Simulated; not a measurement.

Aim: follow AlH6PSi for 20 steps with a Nosé-Hoover thermostat (700 K) and see how far bonds stretch and how energy moves between motion and potential.

Method: BLYP/def2-SVP with D3(BJ) dispersion; program: unnamed code, Gaussian basis.

1 further run of the same task is left out (it didn't finish).

**1. The geometry**

The structure was relaxed beforehand with PBE0-D4 in a triple-zeta def2 set.

9 atoms, charge 0, spin multiplicity 1.

Atoms are counted from 1 here; the program's logs count them from 0.

Bond lengths: Si1–Al2 2.455 Å, Si1–H4 1.490 Å, Si1–H5 1.493 Å, Si1–H6 1.492 Å, Al2–P3 2.323 Å, Al2–H7 1.589 Å, P3–H8 1.420 Å, P3–H9 1.420 Å. Angles: Al2–Si1–H4 112.3°, Al2–Si1–H5 110.2°, Al2–Si1–H6 111.9°, H4–Si1–H5 107.4°, H4–Si1–H6 107.8°, H5–Si1–H6 107.1°, Si1–Al2–P3 120.1°, Si1–Al2–H7 121.5°, P3–Al2–H7 118.2°, Al2–P3–H8 94.5°, Al2–P3–H9 94.4°, H8–P3–H9 95.3°.

**2. Dynamics**

in.yaml reads:

```yaml
crystal:
  periodic: [false, false, false]
  atoms:
    - {symbol: Si, position_ang: [-1.045884, 1.011835, -0.997288]}
    - {symbol: Al, position_ang: [0.858216, 0.277323, 0.366903]}
    - {symbol: P, position_ang: [0.630553, -1.530253, 1.808718]}
    - {symbol: H, position_ang: [-2.284139, 0.236499, -0.703512]}
    - {symbol: H, position_ang: [-0.740626, 0.831793, -2.447286]}
    - {symbol: H, position_ang: [-1.353948, 2.456425, -0.790148]}
    - {symbol: H, position_ang: [2.231160, 1.077665, 0.377506]}
    - {symbol: H, position_ang: [-0.102125, -2.318562, 0.882733]}
    - {symbol: H, position_ang: [1.895290, -2.088925, 1.485273]}
basis:
  gaussian: {orbitals: def2-SVP}
hamiltonian: {xc: {name: BLYP}, dispersion: d3bj}
md: {timestep: 0.5 fs, n_steps: 20, ensemble: nvt_nose_hoover, temperature: 700, initial_velocities: maxwell_boltzmann, seed: 522}
```

Started as:

```sh
> dft run in.yaml --threads 2 --pin off --events-out ev --progress --plain --max-ram 4352MiB
```

The log of the run, shortened:

```text
Functional definition: BLYP
  name "BLYP"
  cite "Becke, Phys. Rev. A 38, 3098 (1988) doi:10.1103/PhysRevA.38.3098"
  cite "Lee, Yang & Parr, Phys. Rev. B 37, 785 (1988) doi:10.1103/PhysRevB.37.785"
[...]
944 factors; their error is unknown
[...]
mean field -23852.55309651 eV, -876.5651584554 hartree, gradient 1.8e-5 eV, S^2 0.000000; 0 other end points of the search recorded, 0 dependent functions left out
[...]
reference -23852.55346220 eV, -876.5651718944 hartree; 24, 24 occupied and 60, 60 virtual orbitals, 944 factors
md step     0: t =     0.00 fs  T =   700.0 K  F+E_penalty+E_count = -23852.96998028 eV  E_kin = 0.633374 eV  conserved = -23852.33660629 eV  (24 SCF iters)
[...]
md step     5: t =     2.50 fs  T =   573.1 K  F+E_penalty+E_count = -23852.85416458 eV  E_kin = 0.518527 eV  conserved = -23852.33565392 eV  (26 SCF iters)
[...]
md step    10: t =     5.00 fs  T =   505.4 K  F+E_penalty+E_count = -23852.79328071 eV  E_kin = 0.457305 eV  conserved = -23852.33610749 eV  (26 SCF iters)
[...]
md step    15: t =     7.50 fs  T =   417.8 K  F+E_penalty+E_count = -23852.71360309 eV  E_kin = 0.377996 eV  conserved = -23852.33598866 eV  (27 SCF iters)
[...]
md step    19: t =     9.50 fs  T =   332.8 K  F+E_penalty+E_count = -23852.63611542 eV  E_kin = 0.301098 eV  conserved = -23852.33567562 eV  (27 SCF iters)
[...]
md step    20: t =    10.00 fs  T =   321.2 K  F+E_penalty+E_count = -23852.62558297 eV  E_kin = 0.290651 eV  conserved = -23852.33567060 eV  (25 SCF iters)
Total energy: -23852.62595446 eV, -876.5678359357 hartree
Atom 0 at    -1.028302     0.984110    -0.986163 Å, force    -0.708169     1.738013    -0.571531 eV/Å
Atom 1 at     0.846828     0.257393     0.383144 Å, force     0.059722     0.999328    -0.379529 eV/Å
Atom 2 at     0.622493    -1.522995     1.802001 Å, force    -0.004105    -1.028267    -0.847020 eV/Å
Atom 3 at    -2.432082     0.633129    -0.485042 Å, force     0.353152    -0.243201    -0.330416 eV/Å
Atom 4 at    -0.852940     0.833905    -2.509564 Å, force    -0.180618    -0.387694     0.487319 eV/Å
Atom 5 at    -1.129096     2.587485    -0.988136 Å, force     0.266639    -1.105254     0.265454 eV/Å
Atom 6 at     2.046452     1.331147     0.279778 Å, force     0.087245    -0.325332     0.148814 eV/Å
Atom 7 at     0.104911    -2.217513     0.564947 Å, force     0.150894     0.376160     0.933933 eV/Å
Atom 8 at     1.970986    -1.890354     1.404302 Å, force    -0.024760    -0.023754     0.292977 eV/Å
Dipole moment:     0.211062    -0.279953     0.063373 e Å
```

Wall time 27 s (2 threads of Arm Neoverse V1, shared host); peak memory 0.39 GiB.

**3. Frames and traces**

Step by step, with energies from the first frame:

```
time (fs)  T (K)  potential (meV)  conserved (meV)  Si1–H6 (Å)
      0.0    700              0.0             0.00       1.492
      0.5    685             13.3             0.12       1.476
      1.0    662             34.9             0.32       1.462
      1.5    632             61.7             0.56       1.450
      2.0    602             89.9             0.79       1.440
      2.5    573            115.8             0.95       1.435
      3.0    550            136.9             1.01       1.433
      3.5    533            152.2             0.96       1.434
      4.0    521            162.5             0.82       1.440
      4.5    513            169.8             0.65       1.449
      5.0    505            176.7             0.50       1.461
      5.5    496            185.6             0.40       1.476
      6.0    482            197.9             0.37       1.492
      6.5    464            214.4             0.42       1.509
      7.0    442            234.3             0.50       1.526
      7.5    418            256.4             0.62       1.544
      8.0    393            279.0             0.73       1.560
      8.5    370            300.3             0.83       1.575
      9.0    349            319.0             0.90       1.588
      9.5    333            333.9             0.93       1.598
     10.0    321            344.4             0.94       1.607
```

Positions (Å) and forces (eV/Å) at 10.0 fs:

```xyz
9

Si   -1.028    0.984   -0.986   -0.708    1.738   -0.572
Al    0.847    0.257    0.383    0.060    0.999   -0.380
P     0.622   -1.523    1.802   -0.004   -1.028   -0.847
H    -2.432    0.633   -0.485    0.353   -0.243   -0.330
H    -0.853    0.834   -2.510   -0.181   -0.388    0.487
H    -1.129    2.587   -0.988    0.267   -1.105    0.265
H     2.046    1.331    0.280    0.087   -0.325    0.149
H     0.105   -2.218    0.565    0.151    0.376    0.934
H     1.971   -1.890    1.404   -0.025   -0.024    0.293
```

**4. What came out**

| quantity | value |
| --- | --- |
| length | 20 steps of 0.5 fs |
| temperature, first and last frame | 700, 321 K |
| temperature, second half | mean 416 K, from 321 to 505 K |
| swing of the potential | 344 meV |
| largest change of the conserved energy | 1.01 meV |
| range of Si1–H6 | 1.433 to 1.607 Å |

In words: From 700 K at the start the temperature swings between 321 and 700 K: with 9 atoms it has no steady value yet; starting near a minimum, about half of the kinetic energy flows into the potential. The conserved energy moves by 1.01 meV, 0.3 % of the potential's swing, so the step is short enough for this stretch. Si1–H6 swings most, by 0.17 Å; no bond breaks. A run of 10 fs gives no averages.
